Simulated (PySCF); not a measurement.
# M06-2X/6-311+G(d,p) run of SO3 (sulfur trioxide)

Aim: the energy change on altering one bond length of SO3 (sulfur trioxide) at M06-2X/6-311+G**, from 2 runs. The job is set up through a Python script.

The calculation is run with PySCF 2.14.0.

6 further runs of the same task are left out: 2 that didn't finish, 4 set aside as unsound or not needed.

## (1) The system as given

SO3: 4 atoms, total charge 0, spin state singlet. As SMILES, `O=S(=O)=O`. The coordinates come from a PBE0-D4/def2-TZVP relaxation.

Bond lengths: O1–S2 1.419 Å, S2–O3 1.419 Å, S2–O4 1.419 Å. Angles: O1–S2–O3 120.0°, O1–S2–O4 120.0°, O3–S2–O4 120.0°.

## (2) A single-point energy at M06-2X/6-311+G(d,p)

The input, calc.py:

```python
from pyscf import gto, dft

mol = gto.M(
    atom='O -1.121570 -0.684610 0.536720; S 0.000010 -0.000030 -0.000040; O 1.308940 -0.327680 0.440460; O -0.187380 1.012320 -0.977150',
    basis='6-311+g**',
    charge=0,
    verbose=3,
    max_memory=1860,
    spin=0,
)

mf = dft.RKS(mol, xc='m06-2x')
mf.grids.level = 5
mf.conv_tol = 1e-10
mf.kernel()
if not mf.converged:
    mf = mf.newton().run(mf.mo_coeff, mf.mo_occ)

etot = mf.e_tot
print(f'total energy: {etot:.8f} hartree')
```

Started as:

```sh
$ OMP_NUM_THREADS=1 python calc.py
```

Log:

```text
converged SCF energy = -623.733043584287
total energy: -623.73304358 hartree
```

Run time: 28 s. Hardware: 1 thread of Arm Neoverse V1, shared host; peak memory 0.53 GiB.

## (3) The distorted shape at the same level

The input, input.xyz:

```xyz
4
O3S
O     -2.467478    -1.506113     1.180838
S      0.000010    -0.000030    -0.000040
O      1.308940    -0.327680     0.440460
O     -0.187380     1.012320    -0.977150
```

The input, job.py:

```python
from pyscf import gto, dft

molecule = gto.M(
    atom='input.xyz',
    verbose=4,
    basis='6-311+g**',
    max_memory=1860,
    spin=0,
)

mf = dft.RKS(molecule)
mf.xc = 'm06-2x'
mf.conv_tol = 1e-10
mf.grids.level = 5
mf.kernel()
if not mf.converged:
    mf = mf.newton().run(mf.mo_coeff, mf.mo_occ)

energy = mf.e_tot
print('E(%s) = %.9f' % ('M06-2X', energy))
```

Started as:

```sh
$ OMP_NUM_THREADS=1 python job.py
```

Log:

```text
PySCF version 2.14.0

[INPUT] num. atoms = 4
[INPUT] num. electrons = 40
[INPUT] charge = 0
[INPUT] spin (= nelec alpha-beta = 2S) = 0
[INPUT] symmetry False subgroup None
[INPUT] Mole.unit = angstrom
[INPUT] Symbol           X                Y                Z      unit          X                Y                Z       unit  Magmom
[INPUT]  1 O     -2.467478000000  -1.506113000000   1.180838000000 AA   -4.662857638390  -2.846141082647   2.231460417479 Bohr   0.0
[INPUT]  2 S      0.000010000000  -0.000030000000  -0.000040000000 AA    0.000018897261  -0.000056691784  -0.000075589045 Bohr   0.0
[INPUT]  3 O      1.308940000000  -0.327680000000   0.440460000000 AA    2.473538113488  -0.619225456497   0.832348768826 Bohr   0.0
[INPUT]  4 O     -0.187380000000   1.012320000000  -0.977150000000 AA   -0.354096881221   1.913007550420  -1.846545882619 Bohr   0.0

nuclear repulsion = 147.73760131347
number of shells = 44
number of NR pGTOs = 154
number of NR cGTOs = 96
basis = 6-311+g**
ecp = {}

******** <class 'pyscf.dft.rks.RKS'> ********
method = RKS
initial guess = minao
damping factor = 0
level_shift factor = 0
DIIS = <class 'pyscf.scf.diis.CDIIS'>
diis_start_cycle = 1
diis_space = 8
diis_damp = 0
SCF conv_tol = 1e-10
SCF conv_tol_grad = None
SCF max_cycles = 50
direct_scf = True
direct_scf_tol = 1e-13
XC library pyscf.dft.libxc version 7.0.0
    S. Lehtola, C. Steigemann, M. J.T. Oliveira, and M. A.L. Marques.,  SoftwareX 7, 1–5 (2018)
XC functionals = m06-2x
    Y. Zhao and D. G. Truhlar.,  Theor. Chem. Acc. 120, 215 (2008)
    Y. Zhao and D. G. Truhlar.,  Theor. Chem. Acc. 120, 215 (2008)
radial grids:
    Treutler-Ahlrichs [JCP 102, 346 (1995); DOI:10.1063/1.469408] (M4) radial grids

becke partition: Becke, JCP 88, 2547 (1988); DOI:10.1063/1.454033
pruning grids: <function nwchem_prune>
grids dens level: 5
symmetrized grids: False
atomic radii adjust function: <function treutler_atomic_radii_adjust>
small_rho_cutoff = 0
Set gradient conv threshold to 1e-05
Initial guess from minao.
tot grids = 171984
init E= -624.137792716145
  HOMO = -0.37270150091902  LUMO = -0.334382033968829  gap/eV = 1.04273
cycle= 1 E= -622.688336484672  delta_E= 1.45  |g|= 1.52  |ddm|= 2.16
  HOMO = -0.239489356873316  LUMO = -0.189890332527917  gap/eV = 1.34966
cycle= 2 E= -614.973034950211  delta_E= 7.72  |g|= 3.23  |ddm|= 10.6
  HOMO = -0.373879280676213  LUMO = -0.27607241077328  gap/eV = 2.66146
cycle= 3 E= -621.944956187338  delta_E= -6.97  |g|=  2.1  |ddm|= 10.3
  HOMO = -0.401051710203979  LUMO = -0.294086804791639  gap/eV = 2.91066
cycle= 4 E= -622.635108748019  delta_E= -0.69  |g|= 1.54  |ddm|= 0.649
  HOMO = -0.404843896082052  LUMO = -0.292934220454219  gap/eV = 3.04522
cycle= 5 E= -622.727750712625  delta_E= -0.0926  |g|= 1.49  |ddm|= 0.116
  HOMO = -0.400326495136575  LUMO = -0.303654059873888  gap/eV = 2.63059
cycle= 6 E= -622.903755814259  delta_E= -0.176  |g|= 1.33  |ddm|= 0.176
  HOMO = -0.262735050366177  LUMO = -0.203490645944156  gap/eV = 1.61212
cycle= 7 E= -623.441792669672  delta_E= -0.538  |g|= 0.549  |ddm|=  1.6
  HOMO = -0.35977977300635  LUMO = -0.180467875763541  gap/eV = 4.87933
cycle= 8 E= -623.514410069425  delta_E= -0.0726  |g|= 0.254  |ddm|= 0.389
  HOMO = -0.426366190202516  LUMO = -0.190081614263446  gap/eV = 6.42963
cycle= 9 E= -623.533346569163  delta_E= -0.0189  |g|= 0.063  |ddm|= 0.347
  HOMO = -0.420949881406749  LUMO = -0.213143855733577  gap/eV = 5.65469
cycle= 10 E= -623.53443538625  delta_E= -0.00109  |g|= 0.0207  |ddm|= 0.0942
  HOMO = -0.421086571248867  LUMO = -0.213072901434092  gap/eV = 5.66034
cycle= 11 E= -623.534493639171  delta_E= -5.83e-05  |g|= 0.0149  |ddm|= 0.0247
  HOMO = -0.421658485404133  LUMO = -0.211238111459388  gap/eV = 5.72583
cycle= 12 E= -623.534540165328  delta_E= -4.65e-05  |g|= 0.0011  |ddm|= 0.0129
  HOMO = -0.421909593961037  LUMO = -0.21079077073835  gap/eV = 5.74484
cycle= 13 E= -623.53454170338  delta_E= -1.54e-06  |g|= 0.000484  |ddm|= 0.00485
  HOMO = -0.422035447003566  LUMO = -0.210579193186874  gap/eV = 5.75402
cycle= 14 E= -623.534541852304  delta_E= -1.49e-07  |g|= 0.000146  |ddm|= 0.00165
  HOMO = -0.422035033177058  LUMO = -0.210576839310843  gap/eV = 5.75407
cycle= 15 E= -623.534541900169  delta_E= -4.79e-08  |g|= 0.000122  |ddm|= 0.000372
  HOMO = -0.422033881835289  LUMO = -0.210576712874313  gap/eV = 5.75404
cycle= 16 E= -623.5345419465  delta_E= -4.63e-08  |g|= 0.000118  |ddm|= 0.000312
  HOMO = -0.422034387759487  LUMO = -0.210576841672784  gap/eV = 5.75405
cycle= 17 E= -623.53454201841  delta_E= -7.19e-08  |g|= 0.000116  |ddm|= 0.000491
  HOMO = -0.422036213632997  LUMO = -0.210570621101927  gap/eV = 5.75427
cycle= 18 E= -623.534542412406  delta_E= -3.94e-07  |g|= 0.000107  |ddm|= 0.00284
  HOMO = -0.422027616532463  LUMO = -0.210546442142105  gap/eV = 5.75470
cycle= 19 E= -623.53454368813  delta_E= -1.28e-06  |g|= 6.33e-05  |ddm|= 0.0126
  HOMO = -0.4220215014308  LUMO = -0.210532812919817  gap/eV = 5.75490
cycle= 20 E= -623.534544158415  delta_E= -4.7e-07  |g|= 5.51e-05  |ddm|= 0.011
  HOMO = -0.42202125451817  LUMO = -0.210540894358243  gap/eV = 5.75467
cycle= 21 E= -623.534544169908  delta_E= -1.15e-08  |g|= 2.9e-05  |ddm|= 0.00084
  HOMO = -0.422020631739072  LUMO = -0.210575362678591  gap/eV = 5.75372
cycle= 22 E= -623.534544176656  delta_E= -6.75e-09  |g|= 2.43e-05  |ddm|= 0.000719
  HOMO = -0.422021409088105  LUMO = -0.210569850894213  gap/eV = 5.75389
cycle= 23 E= -623.534544181966  delta_E= -5.31e-09  |g|= 2.22e-06  |ddm|= 0.00133
  HOMO = -0.42202138791723  LUMO = -0.210565107117471  gap/eV = 5.75402
cycle= 24 E= -623.534544181999  delta_E= -3.26e-11  |g|= 9.68e-07  |ddm|= 0.000112
  HOMO = -0.422021194464286  LUMO = -0.210566151433973  gap/eV = 5.75398
Extra cycle  E= -623.534544181998  delta_E= 6.82e-13  |g|= 6.85e-07  |ddm|= 2.15e-06
converged SCF energy = -623.534544181998
E(M06-2X) = -623.534544182
```

Wall time 57 s (1 thread of Arm Neoverse V1, shared host); peak memory 0.53 GiB.

## (4) Outcome

At M06-2X/6-311+G**:

| quantity | value |
| --- | --- |
| first shape: total energy | -623.73304 Eh |
| first shape: dipole moment | 0.00 D |
| first shape: HOMO energy | -11.88 eV |
| first shape: LUMO energy | -1.82 eV |
| first shape: HOMO–LUMO gap | 10.07 eV |
| distorted shape: total energy | -623.53454 Eh |
| distorted shape: dipole moment | 1.24 D |
| distorted shape: HOMO energy | -11.48 eV |
| distorted shape: LUMO energy | -5.73 eV |
| distorted shape: HOMO–LUMO gap | 5.75 eV |
| energy change with the O1–S2 bond stretched from 1.419 to 3.123 Å | 5.401 eV |

In words: With the O1–S2 bond stretched from 1.419 to 3.123 Å the energy rises by 5.40 eV (125 kcal/mol). The first shape isn't relaxed at this level, so the change isn't measured from a minimum. A restricted reference can't describe the breaking bond well at this length. Mulliken charges (distorted shape) run from -0.26 on O3 to +0.54 on S2; in a basis this large or diffuse they mean little.
